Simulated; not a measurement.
With the unnamed program at the PBE level (PAW), KTaO₃ in the cubic perovskite structure (Pm-3m) relaxes to a = 4.024 Å. K has 12 nearest neighbours from 2.85 Å (cuboctahedral); Ta has 6 nearest neighbours from 2.01 Å (octahedral). Against the elements it lies at -2.64 eV/atom, with no fitted shifts.

The Kohn–Sham gap is 2.16 eV (indirect). The valence maximum lies at R and the conduction minimum at Γ.

The bulk modulus is 188 GPa.

Measured, for comparison: gap (eV) 3.64 [indirect; temperature not stated; as given in Burak Himmetoglu, Anderson Janotti, Journal of Physics Condensed Matter (2016), arXiv:1601.06205] against 2.16 (no spin–orbit coupling); B₀ (GPa) 220 [temperature not stated; as given in S. Tinte, M. G. Stachiotti, C. O. Rodriguez et al., Physical review. B, Condensed matter (1998), arXiv:cond-mat/9809379] against 188. The calculation is for a static lattice.

Symmetry was held in the PBE relaxation. No spin polarisation was allowed. The references are the lowest solids computed at this level, not always the standard phases (solids in place of the gases). Scalar-relativistic: spin–orbit coupling is off unless named, which matters more the heavier the elements.

Potentials: the later of the program's two PAW sets.
